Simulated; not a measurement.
**Computed properties of Zr**

Zr:
```xyz
2
Lattice="3.1838 0.0000 0.0000 -1.5919 2.7572 0.0000 0.0000 0.0000 5.1186" Properties=species:S:1:pos:R:3 pbc="T T T"
Zr     0.0000     1.8382     1.2796
Zr     1.5919     0.9191     3.8389
```

Space group P6_3/mmc (No. 194), hcp (Mg type); conventional cell a = b = 3.1838 Å, c = 5.1186 Å, α = β = 90.00°, γ = 120.00°.

Method: PBEsol in a plane-wave PAW code. Geometry: relaxed at this level of theory. Other levels are named where they apply.

Cell and energy:

- Volume per atom: 22.47 Å³
- Density: 6.74 g/cm³

Electronic structure:

* **Electronic character**: metallic (no gap)
* **Density of states at the Fermi level**: 0.90 states/eV per atom (mean over ±0.08 eV)
* **Gap with spin–orbit coupling**: none (metallic)

Mechanics:

Bulk modulus (Birch–Murnaghan fit): 97.6 GPa
Pressure derivative B′: 2.9
Elastic constants (relaxed ions, GPa): C11 = 135, C12 = 79.3, C13 = 72.7, C33 = 172, C44 = 22.5
Mechanical stability: stable (all eigenvalues of C positive)
Hill bulk and shear moduli: 98.7 and 28.2 GPa
Young's modulus: 77.3 GPa
Poisson's ratio: 0.37
Debye temperature from the elastic constants: 243 K

Phonons:

- Highest zone-centre frequency: 165 cm⁻¹
- Zone-centre stability: no imaginary mode at Γ

Measured values beside these (the calculation is for a static lattice, so differences also hold thermal and zero-point effects unless the basis says static lattice):

| quantity | measured | PBEsol | basis and source |
|---|---|---|---|
| V (Å³/atom) | 23.18 | 22.47 | static lattice; 0 K; as given in K. Lejaeghere, V. Van Speybroeck, G. Van Oost et al., Critical reviews in solid state and materials sciences (2013), arXiv:1204.2733 |
| B₀ (GPa) | 95.9 | 97.6 | static lattice; 0 K; zero-point energy and finite temperature contributions removed; sources disagree; as given in Vázquez-Parga, Fernández-Martínez, Viñes, J. Chem. Theory Comput. (2023), doi:10.1021/acs.jctc.3c00612 |
| C11 (GPa) | 155 | 135 | 0 K or low temperature; 4 K; as given in Emmanuel Clouet, Physical Review B (2012), arXiv:1210.1082 |
| C12 (GPa) | 67.2 | 79.3 | 0 K or low temperature; 4 K; as given in Emmanuel Clouet, Physical Review B (2012), arXiv:1210.1082 |
| C13 (GPa) | 64.6 | 72.7 | 0 K or low temperature; 4 K; as given in Emmanuel Clouet, Physical Review B (2012), arXiv:1210.1082 |
| C33 (GPa) | 172 | 172 | 0 K or low temperature; 4 K; as given in Emmanuel Clouet, Physical Review B (2012), arXiv:1210.1082 |
| C44 (GPa) | 36.3 | 22.5 | 0 K or low temperature; 4 K; as given in Emmanuel Clouet, Physical Review B (2012), arXiv:1210.1082 |

The PBEsol relaxation kept the symmetry of its start. No spin polarisation was allowed. As this level gives no gap, shear constants depend on the k-mesh and smearing (Fermi–Dirac, 0.1 eV here). As this level gives no gap, phonon frequencies hold no LO–TO term and depend on the k-mesh and smearing (Fermi–Dirac, 0.1 eV here). Axis ratios of metals converge slowly with the k-mesh, so a and c are less sure than the volume. Spin–orbit coupling is left out wherever it is not named.

Potentials: the earlier of the program's two PAW sets. The files were generated under PBE; for other functionals the program regenerates the frozen cores, and for LDA and PBEsol the local potential too.
